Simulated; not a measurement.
**AlSiH (singlet): one geometry, many settings at distance Si1–Al2 = 2.532 Å**

Aim: run AlSiH (singlet) at one geometry under a spread of methods and options, and see what each costs and gives.

The runs use an electronic-structure code, Gaussian basis; the settings change from run to run.

24 further runs of the same task are left out: 3 for a known fault of the program, 1 for a mislabelled method, 16 that didn't finish, 4 set aside as unsound or not needed.

### 1 The system

The geometry derives from a PBE0/def2-TZVP stationary point (not a proven minimum). One bond is set to the value named and the two fragments are kept rigid.

3 atoms, charge 0, spin multiplicity 1.

Atoms are counted from 1 here; the program's logs count them from 0.

Bond lengths: Si1–Al2 2.532 Å, Al2–H3 1.595 Å. Angles: Si1–Al2–H3 180.0°.

### 2 NEVPT2(4,8)/def2-SVP

in.yaml

```yaml
crystal:
  periodic: [false, false, false]
  atoms:
    - {symbol: Si, position_ang: [0.000000, 0.000000, 2.219602]}
    - {symbol: Al, position_ang: [0.000000, 0.000000, -0.312398]}
    - {symbol: H, position_ang: [0.000000, 0.000000, -1.907204]}
basis:
  gaussian: {orbitals: def2-SVP, point_charges: [{charge: 1.00, position_ang: [4.519, -0.155, 0.709]}]}
correlation: {method: sc_nevpt2, electrons: valence, active_space: {window: {electrons: 4, orbitals: 8}}}
```

Run with:

```sh
$ dft run in.yaml --threads 1 --pin off --events-out ev --progress --plain --max-ram 2393MiB
```

Output:

```text
Functional definition: HF
  name "HF"
  cite "Fock, Z. Phys. 61, 126 (1930) doi:10.1007/BF01340294"
  parent pbe
  exchange = exact_x
  correlation = 0
377 factors; integrals over basis functions are off by at most 1.0e-3 eV
mean field evaluation 1: about -14452.4931 eV, gradient 7.1e0 eV
mean field evaluation 2: about -14452.4939 eV, gradient 7.1e0 eV
mean field evaluation 4: about -14452.8904 eV, gradient 6.2e-1 eV
mean field evaluation 8: about -14452.8984 eV, gradient 3.9e-4 eV
mean field evaluation 16: about -14452.8923 eV, gradient 6.8e-1 eV
mean field evaluation 32: about -14452.4309 eV, gradient 3.8e-1 eV
mean field -14452.89825262 eV, -531.1342142576 hartree, gradient 2.1e-6 eV, S^2 0.000000; 7 other end points of the search recorded, 0 dependent functions left out; unrestricted orbitals would lower it
reference -14452.89825262 eV, -531.1342142576 hartree; 14, 14 occupied and 27, 27 virtual orbitals, 377 factors
state -14454.53712907 eV, -531.1944418561 hartree
state -14454.53712907 eV, -531.1944418561 hartree; corrected -14456.68442469 eV, -531.2733535148 hartree
Total energy: -14456.68442469 eV, -531.2733535148 hartree
```

It took 2.4 s on 1 thread of Arm Neoverse V1, shared host.

From the report: 784 determinants; active occupations 1.92, 1.88, 0.09, 0.04, 0.03, 0.01, 0.01, 0.01.

### 3 BCCD on RHF/STO-3G

in.yaml

```yaml
crystal:
  periodic: [false, false, false]
  atoms:
    - {symbol: Si, position_ang: [0.000000, 0.000000, 2.219602]}
    - {symbol: Al, position_ang: [0.000000, 0.000000, -0.312398]}
    - {symbol: H, position_ang: [0.000000, 0.000000, -1.907204]}
basis:
  gaussian: {orbitals: STO-3G}
magnetization: {spin_polarized: false}
correlation: {method: bccd, electrons: outside_noble_gas}
scf: {lower_state_search: off}
output: {forces: true}
```

The command is unchanged.

Output:

```text
Functional definition: HF
  name "HF"
  cite "Fock, Z. Phys. 61, 126 (1930) doi:10.1007/BF01340294"
  parent pbe
  exchange = exact_x
  correlation = 0
these checks for a lower state are left out or cut short: starts, cluster_reference, orbital_swaps, neighbouring_geometries, increment
197 factors; integrals over basis functions are off by at most 3.8e-5 eV
mean field evaluation 1: about -14283.3033 eV, gradient 1.4e1 eV
mean field evaluation 2: about -14283.3064 eV, gradient 1.4e1 eV
mean field evaluation 4: about -14284.2693 eV, gradient 9.7e-1 eV
mean field evaluation 8: about -14284.2752 eV, gradient 5.9e-7 eV
mean field -14284.27516529 eV, -524.9374300950 hartree, gradient 8.5e-6 eV, S^2 0.000000; 0 other end points of the search recorded, 0 dependent functions left out; unrestricted orbitals would lower it
10 core orbitals not correlated: weight in the atoms' cores, before any rotation towards them, 0.999 or more for the frozen orbitals, at most 0.000 for the correlated occupied ones
reference -14284.27516529 eV, -524.9374300950 hartree; 4, 4 occupied and 5, 5 virtual orbitals, 197 factors
second order -1.48467302 eV of doubles, -0.00000000 eV of singles
cycle   1  -1.93206690 eV  change   -4.5e-1 eV  update   1.2e-1
cycle   2  -2.25998160 eV  change   -3.3e-1 eV  update   6.5e-2
cycle   3  -2.44292481 eV  change   -1.8e-1 eV  update   5.5e-2
cycle   4  -2.39204261 eV  change    5.1e-2 eV  update   3.1e-2
cycle   5  -2.43129838 eV  change   -3.9e-2 eV  update   1.4e-2
cycle   6  -2.43203109 eV  change   -7.3e-4 eV  update   7.9e-3
cycle   7  -2.43047385 eV  change    1.6e-3 eV  update   3.5e-3
cycle   8  -2.43337948 eV  change   -2.9e-3 eV  update   2.2e-3
cycle   9  -2.43330805 eV  change    7.1e-5 eV  update   1.3e-3
cycle  10  -2.43146022 eV  change    1.8e-3 eV  update   1.1e-3
cycle  11  -2.43400864 eV  change   -2.5e-3 eV  update   8.7e-4
cycle  12  -2.43400784 eV  change    8.0e-7 eV  update   5.7e-4
cycle  13  -2.43420328 eV  change   -2.0e-4 eV  update   3.3e-4
cycle  14  -2.43414724 eV  change    5.6e-5 eV  update   1.9e-4
cycle  15  -2.43416439 eV  change   -1.7e-5 eV  update   7.9e-5
cycle  16  -2.43417675 eV  change   -1.2e-5 eV  update   2.0e-5
cycle  17  -2.43417624 eV  change    5.2e-7 eV  update   7.5e-6
cycle  18  -2.43417386 eV  change    2.4e-6 eV  update   3.8e-6
cycle  19  -2.43417431 eV  change   -4.6e-7 eV  update   1.3e-6
the calculation of the forces begins
Total energy: -14286.70933960 eV, -525.0268843511 hartree
Atom 0 at     0.000000     0.000000     2.219602 Å, force    -0.000000     0.000000    -3.569523 eV/Å
Atom 1 at     0.000000     0.000000    -0.312398 Å, force     0.000000     0.000000     2.489817 eV/Å
Atom 2 at     0.000000     0.000000    -1.907204 Å, force     0.000000     0.000000     1.079707 eV/Å
Dipole moment:    -0.000000    -0.000000    -0.128057 e Å
Checks for a lower state left out: starts, cluster_reference, orbital_swaps, neighbouring_geometries, increment
```

Run time: 0.21 s. Hardware: 1 thread of Arm Neoverse V1, shared host.

From the report: correlation -2.4342 eV; largest double amplitude 0.17.

### 4 NEVPT4(SD)(8,5)/6-31G

in.yaml

```yaml
crystal:
  periodic: [false, false, false]
  atoms:
    - {symbol: Si, position_ang: [0.000000, 0.000000, 2.219602]}
    - {symbol: Al, position_ang: [0.000000, 0.000000, -0.312398]}
    - {symbol: H, position_ang: [0.000000, 0.000000, -1.907204]}
basis:
  gaussian: {orbitals: 6-31G}
correlation: {method: fic_nevpt4_sd, electrons: valence, active_space: {window: {electrons: 8, orbitals: 5}}}
```

Launched as before.

Output:

```text
Functional definition: HF
  name "HF"
  cite "Fock, Z. Phys. 61, 126 (1930) doi:10.1007/BF01340294"
  parent pbe
  exchange = exact_x
  correlation = 0
310 factors; integrals over basis functions are off by at most 1.4e-4 eV
mean field evaluation 1: about -14455.5831 eV, gradient 6.5e0 eV
mean field evaluation 2: about -14455.5845 eV, gradient 6.5e0 eV
mean field evaluation 4: about -14455.9073 eV, gradient 8.4e-1 eV
mean field evaluation 8: about -14455.9143 eV, gradient 2.4e-3 eV
mean field evaluation 16: about -14450.9382 eV, gradient 7.7e-1 eV
mean field evaluation 32: about -14455.9143 eV, gradient 3.2e-6 eV
mean field -14455.91428817 eV, -531.2450515195 hartree, gradient 3.5e-6 eV, S^2 0.000000; 5 other end points of the search recorded, 0 dependent functions left out; unrestricted orbitals would lower it
reference -14455.91428817 eV, -531.2450515195 hartree; 14, 14 occupied and 14, 14 virtual orbitals, 310 factors
state -14456.46570262 eV, -531.2653156270 hartree
state -14456.46570262 eV, -531.2653156270 hartree; corrected -14458.52604327 eV, -531.3410317491 hartree
state -14456.29372060 eV, -531.2589954041 hartree
state -14456.29372060 eV, -531.2589954041 hartree; corrected -14458.44154952 eV, -531.3379266611 hartree
state -14456.46570262 eV, -531.2653156270 hartree; corrected -14458.52604327 eV, -531.3410317491 hartree
state -14456.27007687 eV, -531.2581265130 hartree
state -14456.27007687 eV, -531.2581265130 hartree; corrected -14458.51696843 eV, -531.3406982552 hartree
state -14456.46570262 eV, -531.2653156270 hartree; corrected -14458.52604327 eV, -531.3410317491 hartree
Total energy: -14458.52604327 eV, -531.3410317491 hartree
```

Wall time 1.5 s (1 thread of Arm Neoverse V1, shared host).

From the report: 25 determinants; active occupations 2.00, 2.00, 2.00, 1.86, 0.14.

### 5 BCCD on RHF/6-31G*

Changes to in.yaml since step 4:

```diff
@@ -7,3 +7,5 @@
 basis:
-  gaussian: {orbitals: 6-31G}
-correlation: {method: fic_nevpt4_sd, electrons: valence, active_space: {window: {electrons: 8, orbitals: 5}}}
+  gaussian: {orbitals: "6-31G*"}
+magnetization: {spin_polarized: false}
+correlation: {method: bccd, electrons: all, diis_vectors: 1}
+scf: {lower_state_search: off}
```

The command is unchanged.

Output:

```text
Functional definition: HF
  name "HF"
  cite "Fock, Z. Phys. 61, 126 (1930) doi:10.1007/BF01340294"
  parent pbe
  exchange = exact_x
  correlation = 0
these checks for a lower state are left out or cut short: stability, starts, cluster_reference, orbital_swaps, neighbouring_geometries, increment
362 factors; integrals over basis functions are off by at most 9.2e-4 eV
mean field evaluation 1: about -14456.0747 eV, gradient 7.1e0 eV
mean field evaluation 2: about -14456.0780 eV, gradient 7.1e0 eV
mean field evaluation 4: about -14456.4741 eV, gradient 9.2e-1 eV
mean field evaluation 8: about -14456.4840 eV, gradient 4.4e-3 eV
mean field -14456.48396220 eV, -531.2659866542 hartree, gradient 7.1e-6 eV, S^2 0.000000; 0 other end points of the search recorded, 0 dependent functions left out
reference -14456.48396220 eV, -531.2659866542 hartree; 14, 14 occupied and 26, 26 virtual orbitals, 362 factors
second order -3.67133089 eV of doubles, -0.00000000 eV of singles
cycle   1  -4.21494153 eV  change   -5.4e-1 eV  update   1.0e-1
cycle   2  -4.47335630 eV  change   -2.6e-1 eV  update   4.4e-2
cycle   3  -4.49535338 eV  change   -2.2e-2 eV  update   2.7e-2
cycle   4  -4.51933299 eV  change   -2.4e-2 eV  update   1.5e-2
cycle   5  -4.52625639 eV  change   -6.9e-3 eV  update   1.1e-2
cycle   6  -4.53690757 eV  change   -1.1e-2 eV  update   8.0e-3
cycle   7  -4.54046257 eV  change   -3.6e-3 eV  update   5.9e-3
cycle   8  -4.54254371 eV  change   -2.1e-3 eV  update   3.9e-3
cycle   9  -4.54261935 eV  change   -7.6e-5 eV  update   3.2e-3
cycle  10  -4.54371178 eV  change   -1.1e-3 eV  update   2.6e-3
cycle  11  -4.54419895 eV  change   -4.9e-4 eV  update   2.1e-3
cycle  12  -4.54492719 eV  change   -7.3e-4 eV  update   1.5e-3
cycle  13  -4.54482035 eV  change    1.1e-4 eV  update   1.2e-3
cycle  14  -4.54508030 eV  change   -2.6e-4 eV  update   9.9e-4
cycle  15  -4.54518489 eV  change   -1.0e-4 eV  update   8.5e-4
cycle  16  -4.54553501 eV  change   -3.5e-4 eV  update   6.5e-4
cycle  17  -4.54547480 eV  change    6.0e-5 eV  update   4.7e-4
cycle  18  -4.54558109 eV  change   -1.1e-4 eV  update   3.9e-4
cycle  19  -4.54559919 eV  change   -1.8e-5 eV  update   3.4e-4
cycle  20  -4.54573353 eV  change   -1.3e-4 eV  update   2.8e-4
cycle  21  -4.54572758 eV  change    5.9e-6 eV  update   2.1e-4
cycle  22  -4.54578149 eV  change   -5.4e-5 eV  update   1.6e-4
cycle  23  -4.54577998 eV  change    1.5e-6 eV  update   1.3e-4
cycle  24  -4.54581722 eV  change   -3.7e-5 eV  update   1.1e-4
cycle  25  -4.54582547 eV  change   -8.3e-6 eV  update   9.2e-5
cycle  26  -4.54585644 eV  change   -3.1e-5 eV  update   6.8e-5
cycle  27  -4.54585103 eV  change    5.4e-6 eV  update   5.3e-5
cycle  28  -4.54586256 eV  change   -1.2e-5 eV  update   4.6e-5
cycle  29  -4.54586620 eV  change   -3.6e-6 eV  update   3.9e-5
cycle  30  -4.54588230 eV  change   -1.6e-5 eV  update   3.1e-5
Total energy: -14461.02984450 eV, -531.4330447473 hartree
Checks for a lower state left out: stability, starts, cluster_reference, orbital_swaps, neighbouring_geometries, increment
```

Run time: 0.99 s. Hardware: 1 thread of Arm Neoverse V1, shared host.

From the report: correlation -4.5459 eV; largest double amplitude 0.16.

### 6 CASSCF(10,5)/def2-SVP

in.yaml

```yaml
crystal:
  periodic: [false, false, false]
  atoms:
    - {symbol: Si, position_ang: [0.000000, 0.000000, 2.219602]}
    - {symbol: Al, position_ang: [0.000000, 0.000000, -0.312398]}
    - {symbol: H, position_ang: [0.000000, 0.000000, -1.907204]}
basis:
  gaussian: {orbitals: def2-SVP}
correlation: {active_space: {window: {electrons: 10, orbitals: 5}}}
accuracy: high
```

Same command.

Output:

```text
Functional definition: HF
  name "HF"
  cite "Fock, Z. Phys. 61, 126 (1930) doi:10.1007/BF01340294"
  parent pbe
  exchange = exact_x
  correlation = 0
661 factors; integrals over basis functions are off by at most 3.8e-9 eV
mean field evaluation 1: about -14452.1753 eV, gradient 7.2e0 eV
mean field evaluation 2: about -14452.1770 eV, gradient 7.2e0 eV
mean field evaluation 4: about -14452.5759 eV, gradient 8.9e-1 eV
mean field evaluation 8: about -14452.5859 eV, gradient 4.3e-4 eV
mean field evaluation 16: about -14432.5890 eV, gradient 2.5e1 eV
mean field evaluation 32: about -14452.5895 eV, gradient 1.9e-2 eV
mean field -14452.58578104 eV, -531.1227311389 hartree, gradient 1.7e-8 eV, S^2 0.000000; 5 other end points of the search recorded, 0 dependent functions left out
reference -14452.58578104 eV, -531.1227311389 hartree; 14, 14 occupied and 27, 27 virtual orbitals, 661 factors
state -14452.58578104 eV, -531.1227311389 hartree
Total energy: -14452.58578104 eV, -531.1227311389 hartree
```

Wall time 2.4 s (1 thread of Arm Neoverse V1, shared host).

From the report: 1 determinant; active occupations 2.00, 2.00, 2.00, 2.00, 2.00. With so small a space the active step adds no correlation: the energy is the mean field's.

### 7 NEVPT4(SD)(2,3)/def2-SVP

Changes to in.yaml since step 6:

```diff
@@ -8,3 +8,2 @@
   gaussian: {orbitals: def2-SVP}
-correlation: {active_space: {window: {electrons: 10, orbitals: 5}}}
-accuracy: high
+correlation: {method: fic_nevpt4_sd, electrons: outside_noble_gas, active_space: {window: {electrons: 2, orbitals: 3}}}
```

The command is unchanged.

Output:

```text
Functional definition: HF
  name "HF"
  cite "Fock, Z. Phys. 61, 126 (1930) doi:10.1007/BF01340294"
  parent pbe
  exchange = exact_x
  correlation = 0
377 factors; integrals over basis functions are off by at most 1.0e-3 eV
mean field evaluation 1: about -14452.1765 eV, gradient 7.2e0 eV
mean field evaluation 2: about -14452.1774 eV, gradient 7.2e0 eV
mean field evaluation 4: about -14452.5759 eV, gradient 8.9e-1 eV
mean field evaluation 8: about -14452.5859 eV, gradient 4.3e-4 eV
mean field evaluation 16: about -14440.9728 eV, gradient 1.5e1 eV
mean field evaluation 32: about -14452.5858 eV, gradient 1.1e-6 eV
mean field -14452.58578505 eV, -531.1227312862 hartree, gradient 8.3e-7 eV, S^2 0.000000; 5 other end points of the search recorded, 0 dependent functions left out; unrestricted orbitals would lower it
reference -14452.58578505 eV, -531.1227312862 hartree; 14, 14 occupied and 27, 27 virtual orbitals, 377 factors
state -14453.20785373 eV, -531.1455918883 hartree
state -14453.20785373 eV, -531.1455918883 hartree; corrected -14456.97893615 eV, -531.2841766112 hartree
state -14453.13813515 eV, -531.1430297780 hartree
state -14453.13813515 eV, -531.1430297780 hartree; corrected -14457.06312071 eV, -531.2872703366 hartree
state -14453.13813515 eV, -531.1430297780 hartree; corrected -14457.06312071 eV, -531.2872703366 hartree
state -14453.18623323 eV, -531.1447973498 hartree
state -14453.18623323 eV, -531.1447973498 hartree; corrected -14457.23803781 eV, -531.2936984218 hartree
state -14453.18623323 eV, -531.1447973498 hartree; corrected -14457.23803781 eV, -531.2936984218 hartree
WARN: the results are in doubt because another end's mean lies 0.022 eV lower, and its corrected mean 0.259 eV higher
Total energy: -14457.23803781 eV, -531.2936984218 hartree
In doubt: another end's mean lies 0.022 eV lower, and its corrected mean 0.259 eV higher
```

Wall time 3.3 s (1 thread of Arm Neoverse V1, shared host).

From the report: 9 determinants; active occupations 1.55, 0.36, 0.09. The program marks this result as in doubt; its last lines say why.

### 8 CCSDT/def2-mTZVP

in.yaml

```yaml
crystal:
  periodic: [false, false, false]
  atoms:
    - {symbol: Si, position_ang: [0.000000, 0.000000, 2.219602]}
    - {symbol: Al, position_ang: [0.000000, 0.000000, -0.312398]}
    - {symbol: H, position_ang: [0.000000, 0.000000, -1.907204]}
basis:
  gaussian: {orbitals: def2-mTZVP}
magnetization: {spin_polarized: false}
hamiltonian: {xc: {name: PBE}}
correlation: {method: ccsdt, electrons: valence}
output: {forces: true}
```

Launched as before.

Output:

```text
Functional definition: PBE
  name "PBE"
  cite "Perdew, Burke & Ernzerhof, Phys. Rev. Lett. 77, 3865 (1996) doi:10.1103/PhysRevLett.77.3865"
  parent pbe
  parameter kappa = 0.804
  parameter beta = 0.06672455060314922
  exchange = pbe_x(kappa = kappa, mu = beta*pi^2/3)
  correlation = pbe_c(beta = beta)
691 factors; integrals over basis functions are off by at most 1.8e-7 eV
mean field evaluation 1: about -14478.1659 eV, gradient 1.5e1 eV
mean field evaluation 2: about -14478.1624 eV, gradient 1.5e1 eV
mean field evaluation 4: about -14478.4319 eV, gradient 1.1e1 eV
mean field evaluation 8: about -14479.2825 eV, gradient 2.0e0 eV
mean field evaluation 16: about -14479.3024 eV, gradient 4.3e-6 eV
mean field evaluation 32: about -14475.3052 eV, gradient 7.4e-1 eV
mean field evaluation 64: about -14479.3024 eV, gradient 4.5e-2 eV
mean field -14479.30244582 eV, -532.1045504603 hartree, gradient 1.5e-6 eV, S^2 0.000000; 6 other end points of the search recorded, 0 dependent functions left out; unrestricted orbitals would lower it
unrestricted determinant -14458.11880480 eV, -531.3260660116 hartree, S^2 1.0077
10 core orbitals not correlated: weight in the atoms' cores, before any rotation towards them, 1.000 or more for the frozen orbitals, at most 0.000 for the correlated occupied ones
reference -14456.74694144 eV, -531.2756509629 hartree; 4, 4 occupied and 33, 33 virtual orbitals, 691 factors
second order -3.37675443 eV of doubles, -0.26840376 eV of singles
cycle   1  -3.90029052 eV  change   -2.6e-1 eV  update   1.1e-1
cycle   2  -4.21342819 eV  change   -3.1e-1 eV  update   5.8e-2
cycle   3  -4.46022288 eV  change   -2.5e-1 eV  update   3.2e-2
cycle   4  -4.44528567 eV  change    1.5e-2 eV  update   1.4e-2
cycle   5  -4.44931746 eV  change   -4.0e-3 eV  update   1.1e-2
cycle   6  -4.45550294 eV  change   -6.2e-3 eV  update   8.6e-3
cycle   7  -4.45556373 eV  change   -6.1e-5 eV  update   7.9e-3
cycle   8  -4.45826157 eV  change   -2.7e-3 eV  update   7.6e-3
cycle   9  -4.47148906 eV  change   -1.3e-2 eV  update   6.9e-3
cycle  10  -4.48252751 eV  change   -1.1e-2 eV  update   5.5e-3
cycle  11  -4.49473536 eV  change   -1.2e-2 eV  update   3.6e-3
cycle  12  -4.49780872 eV  change   -3.1e-3 eV  update   1.7e-3
cycle  13  -4.49951656 eV  change   -1.7e-3 eV  update   9.3e-4
cycle  14  -4.50048598 eV  change   -9.7e-4 eV  update   5.1e-4
cycle  15  -4.50080256 eV  change   -3.2e-4 eV  update   2.8e-4
cycle  16  -4.50065970 eV  change    1.4e-4 eV  update   1.7e-4
cycle  17  -4.50054759 eV  change    1.1e-4 eV  update   9.2e-5
cycle  18  -4.50055016 eV  change   -2.6e-6 eV  update   4.8e-5
cycle  19  -4.50057670 eV  change   -2.7e-5 eV  update   2.9e-5
cycle  20  -4.50059022 eV  change   -1.4e-5 eV  update   1.5e-5
cycle  21  -4.50059652 eV  change   -6.3e-6 eV  update   8.3e-6
cycle  22  -4.50060580 eV  change   -9.3e-6 eV  update   6.5e-6
cycle  23  -4.50060933 eV  change   -3.5e-6 eV  update   3.8e-6
cycle  24  -4.50061632 eV  change   -7.0e-6 eV  update   2.3e-6
cycle  25  -4.50062084 eV  change   -4.5e-6 eV  update   1.5e-6
cycle  26  -4.50062151 eV  change   -6.8e-7 eV  update   8.0e-7
cycle  27  -4.50062260 eV  change   -1.1e-6 eV  update   5.7e-7
cycle  28  -4.50062313 eV  change   -5.3e-7 eV  update   3.7e-7
cycle  29  -4.50062308 eV  change    5.4e-8 eV  update   2.3e-7
WARN: these amplitudes may be one of several solutions (largest doubles amplitude 0.55, level shift 0.00 eV)
the calculation of the forces begins
Total energy: -14461.24756452 eV, -531.4410458103 hartree
Atom 0 at     0.000000     0.000000     2.219602 Å, force    -0.000000    -0.000000    -1.064342 eV/Å
Atom 1 at     0.000000     0.000000    -0.312398 Å, force    -0.000000    -0.000000     1.269623 eV/Å
Atom 2 at     0.000000     0.000000    -1.907204 Å, force    -0.000000     0.000000    -0.205282 eV/Å
Dipole moment:     0.000000     0.000000    -0.201179 e Å
```

It took 19 s on 1 thread of Arm Neoverse V1, shared host.

From the report: correlation -4.5006 eV; T1 0.015; largest double amplitude 0.55. The orbitals are Kohn-Sham ones, so correlation energy and T1 don't compare with those on Hartree-Fock orbitals. The report flags that the cluster equations may have other roots.

[end of part 1 of 2]
